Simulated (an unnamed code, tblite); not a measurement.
Anatase TiO2 (metastable phase), band gap

Reference value: 3.42 eV (measured, low temperature, zero-point motion not removed, gap of extended states, from the Urbach tail; as tabulated in Kang and Hybertsen (2010), arXiv:1006.4085).

```json
[
 {"level (code)": "GFN2-xTB (tblite)", "value (eV)": "1.05", "cell (Å³/atom)": "10.03", "difference (eV)": "-2.37"},
 {"level (code)": "LDA (unnamed code)", "value (eV)": "2.01 (indirect)", "cell (Å³/atom)": "11.35", "difference (eV)": "-1.41"},
 {"level (code)": "PBE (unnamed code)", "value (eV)": "2.12 (indirect)", "cell (Å³/atom)": "11.35", "difference (eV)": "-1.30"},
 {"level (code)": "PBEsol (unnamed code)", "value (eV)": "2.07 (indirect)", "cell (Å³/atom)": "11.35", "difference (eV)": "-1.35"},
 {"level (code)": "PBE-D3(BJ) (unnamed code)", "value (eV)": "2.11 (indirect)", "cell (Å³/atom)": "11.44", "difference (eV)": "-1.31"},
 {"level (code)": "r²SCAN-D4 (unnamed code)", "value (eV)": "2.53 (indirect)", "cell (Å³/atom)": "11.32", "difference (eV)": "-0.89"},
 {"level (code)": "dielectric-dependent PBE hybrid (unnamed code)", "value (eV)": "3.43 (indirect)", "cell (Å³/atom)": "11.35", "difference (eV)": "+0.01"},
 {"level (code)": "PBE0 (unnamed code)", "value (eV)": "4.35 (indirect)", "cell (Å³/atom)": "11.35", "difference (eV)": "+0.93"},
 {"level (code)": "Hartree–Fock (unnamed code)", "value (eV)": "12.74 (indirect)", "cell (Å³/atom)": "11.35", "difference (eV)": "+9.32"}
]
```

Leaving aside GFN2-xTB (doubt noted below): Of the ranked levels dielectric-dependent PBE hybrid (+0.01 eV) comes nearest. Farthest off among them: Hartree–Fock (+9.32 eV). Of the ranked levels only dielectric-dependent PBE hybrid lands within 0.5 eV.

Density-functional gaps are differences of (generalised) Kohn–Sham levels of a static lattice; semilocal ones lie below quasiparticle gaps as a rule. Measured gaps hold zero-point and thermal shifts unless a correction is named.  The dielectric-dependent PBE hybrid took an exact-exchange fraction of 0.151 (1/ε∞ as computed). GFN2-xTB: the gap is read on the k mesh or supercell of the run alone and can be too large. GFN2-xTB: the method was fitted mainly to molecules. Values are at the measured cell; GFN2-xTB at the level's own relaxed cell; PBE-D3(BJ) at the level's own relaxed cell; r²SCAN-D4 at the level's own relaxed cell. Cutoffs and k meshes differ between the levels. The unnamed code's density-functional and Hartree–Fock values are scalar-relativistic unless marked +SOC, with PAW data made under PBE.

Differences are worked out from the printed values.

The unnamed code is a first-principles code.
